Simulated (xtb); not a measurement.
xtb input (GFN2-xTB):

```bash
xtb mol.xyz --gfn 2 --sp --chrg 0 --uhf 0
```
mol.xyz:
```
9

C      1.28821393     0.13704514     0.01192045
C      0.00466619     0.47258385     0.00111358
H      1.60232982    -0.90099925     0.01239769
H      2.07098219     0.88456380     0.02066987
H     -0.26121508     1.52666987     0.00110742
C     -1.13838143    -0.49205935    -0.01137507
H     -0.78875001    -1.52536103    -0.01056700
H     -1.78307485    -0.34713453     0.86039285
H     -1.76726422    -0.34315674    -0.89395457
```

Output:

```
-----------------------------------------------------------
     |                   =====================                   |
     |                           x T B                           |
     |                   =====================                   |
     |                         S. Grimme                         |
     |          Mulliken Center for Theoretical Chemistry        |
     |                    University of Bonn                     |
      -----------------------------------------------------------

   xtb is free software: you can redistribute it and/or modify it under
   the terms of the GNU Lesser General Public License as published by
   the Free Software Foundation, either version 3 of the License, or
   (at your option) any later version.

   xtb is distributed in the hope that it will be useful,
   but WITHOUT ANY WARRANTY; without even the implied warranty of
   MERCHANTABILITY or FITNESS FOR A PARTICULAR PURPOSE.  See the
   GNU Lesser General Public License for more details.

   Cite this work as:
   * C. Bannwarth, E. Caldeweyher, S. Ehlert, A. Hansen, P. Pracht,
     J. Seibert, S. Spicher, S. Grimme, WIREs Comput. Mol. Sci., 2020, 11,
     e01493. DOI: 10.1002/wcms.1493

   for GFN2-xTB:
   * C. Bannwarth, S. Ehlert and S. Grimme., J. Chem. Theory Comput., 2019,
     15, 1652-1671. DOI: 10.1021/acs.jctc.8b01176
   for GFN1-xTB:
   * S. Grimme, C. Bannwarth, P. Shushkov, J. Chem. Theory Comput., 2017,
     13, 1989-2009. DOI: 10.1021/acs.jctc.7b00118
   for GFN0-xTB:
   * P. Pracht, E. Caldeweyher, S. Ehlert, S. Grimme, ChemRxiv, 2019, preprint.
     DOI: 10.26434/chemrxiv.8326202.v1
   for GFN-FF:
   * S. Spicher and S. Grimme, Angew. Chem. Int. Ed., 2020, 59, 15665-15673.
     DOI: 10.1002/anie.202004239

   for ALPB and GBSA implicit solvation:
   * S. Ehlert, M. Stahn, S. Spicher, S. Grimme, J. Chem. Theory Comput.,
     2021, 17, 4250-4261. DOI: 10.1021/acs.jctc.1c00471

   for ddCOSMO and CPCM-X implicit solvation:
   * M. Stahn, S. Ehlert, S. Grimme, J. Phys. Chem. A,
     2023, XX, XXXX-XXXX. DOI: 10.1021/acs.jpca.3c04382

   for DFT-D4:
   * E. Caldeweyher, C. Bannwarth and S. Grimme, J. Chem. Phys., 2017,
     147, 034112. DOI: 10.1063/1.4993215
   * E. Caldeweyher, S. Ehlert, A. Hansen, H. Neugebauer, S. Spicher,
     C. Bannwarth and S. Grimme, J. Chem. Phys., 2019, 150, 154122.
     DOI: 10.1063/1.5090222
   * E. Caldeweyher, J.-M. Mewes, S. Ehlert and S. Grimme, Phys. Chem. Chem. Phys.
     2020, 22, 8499-8512. DOI: 10.1039/D0CP00502A

   for sTDA-xTB:
   * S. Grimme and C. Bannwarth, J. Chem. Phys., 2016, 145, 054103.
     DOI: 10.1063/1.4959605

   in the mass-spec context:
   * V. Asgeirsson, C. Bauer and S. Grimme, Chem. Sci., 2017, 8, 4879.
[...]
 SCC setup                      ...        0 min,  0.000 sec (  2.816%)
 Dispersion                     ...        0 min,  0.000 sec (  1.429%)
 classical contributions        ...        0 min,  0.000 sec (  0.895%)
 integral evaluation            ...        0 min,  0.001 sec ( 11.469%)
 iterations                     ...        0 min,  0.003 sec ( 55.192%)
 molecular gradient             ...        0 min,  0.001 sec ( 23.439%)
 printout                       ...        0 min,  0.000 sec (  4.377%)

         :::::::::::::::::::::::::::::::::::::::::::::::::::::
         ::                     SUMMARY                     ::
         :::::::::::::::::::::::::::::::::::::::::::::::::::::
         :: total energy              -9.441967011628 Eh    ::
         :: gradient norm              0.012194758994 Eh/a0 ::
         :: HOMO-LUMO gap              5.370865792545 eV    ::
         ::.................................................::
         :: SCC energy                -9.611281376986 Eh    ::
         :: -> isotropic ES            0.002128057528 Eh    ::
         :: -> anisotropic ES          0.003105780189 Eh    ::
         :: -> anisotropic XC          0.008721364284 Eh    ::
         :: -> dispersion             -0.003159405194 Eh    ::
         :: repulsion energy           0.169314365358 Eh    ::
         :: add. restraining           0.000000000000 Eh    ::
         :: total charge               0.000000000000 e     ::
         :::::::::::::::::::::::::::::::::::::::::::::::::::::

           -------------------------------------------------
          |                Property Printout                |
           -------------------------------------------------

    * Orbital Energies and Occupations

         #    Occupation            Energy/Eh            Energy/eV
      -------------------------------------------------------------
         1        2.0000           -0.6147973             -16.7295
         2        2.0000           -0.5862505             -15.9527
         3        2.0000           -0.5397486             -14.6873
         4        2.0000           -0.5047741             -13.7356
         5        2.0000           -0.4826897             -13.1347
         6        2.0000           -0.4756052             -12.9419
         7        2.0000           -0.4467092             -12.1556
         8        2.0000           -0.4286738             -11.6648
         9        2.0000           -0.3961650             -10.7802 (HOMO)
        10                         -0.1987893              -5.4093 (LUMO)
        11                          0.1131780               3.0797
        12                          0.1331591               3.6234
        13                          0.1822103               4.9582
        14                          0.1887782               5.1369
        15                          0.2125676               5.7843
Note: The following floating-point exceptions are signalling: IEEE_UNDERFLOW_FLAG IEEE_DENORMAL
normal termination of xtb
        16                          0.2313740               6.2960
        17                          0.4188928              11.3987
        18                          0.6053525              16.4725
      -------------------------------------------------------------
                  HL-Gap            0.1973757 Eh            5.3709 eV
             Fermi-level           -0.2974772 Eh           -8.0948 eV

     #   Z          covCN         q      C6AA      α(0)
     1   6 C        2.835    -0.096    30.394     9.034
     2   6 C        2.883    -0.024    28.593     8.766
     3   1 H        0.925     0.034     2.533     2.489
     4   1 H        0.925     0.032     2.556     2.500
     5   1 H        0.925     0.029     2.605     2.524
     6   6 C        3.753    -0.102    22.502     6.764
     7   1 H        0.924     0.041     2.441     2.443
     8   1 H        0.924     0.043     2.411     2.428
     9   1 H        0.924     0.043     2.411     2.428

 Mol. C6AA /au·bohr⁶  :        627.425071
 Mol. C8AA /au·bohr⁸  :      13622.369796
 Mol. α(0) /au        :         39.377460

Wiberg/Mayer (AO) data.
largest (>0.10) Wiberg bond orders for each atom

 ---------------------------------------------------------------------------
     #   Z sym  total        # sym  WBO       # sym  WBO       # sym  WBO
 ---------------------------------------------------------------------------
     1   6 C    3.991 --     2 C    1.977     4 H    0.978     3 H    0.976
     2   6 C    3.991 --     1 C    1.977     6 C    1.041     5 H    0.968
     3   1 H    0.999 --     1 C    0.976
     4   1 H    0.999 --     1 C    0.978
     5   1 H    0.999 --     2 C    0.968
     6   6 C    3.997 --     2 C    1.041     7 H    0.985     8 H    0.970
                             9 H    0.970
     7   1 H    0.998 --     6 C    0.985
     8   1 H    0.998 --     6 C    0.970
     9   1 H    0.998 --     6 C    0.970
 ---------------------------------------------------------------------------

Topologies differ in total number of bonds
Writing topology from bond orders to xtbtopo.mol

molecular dipole:
                 x           y           z       tot (Debye)
 q only:       -0.148      -0.045      -0.001
   full:       -0.176      -0.042      -0.002       0.459
molecular quadrupole (traceless):
                xx          xy          yy          xz          yz          zz
 q only:        0.366       0.140       0.156       0.008       0.003      -0.522
  q+dip:        1.119      -0.263       0.906       0.028       0.004      -2.026
   full:        0.584      -0.033       0.527       0.015       0.003      -1.111

           -------------------------------------------------
          | TOTAL ENERGY               -9.441967011628 Eh   |
          | GRADIENT NORM               0.012194758994 Eh/α |
          | HOMO-LUMO GAP               5.370865792545 eV   |
           -------------------------------------------------

------------------------------------------------------------------------
------------------------------------------------------------------------
 total:
 SCF:
```
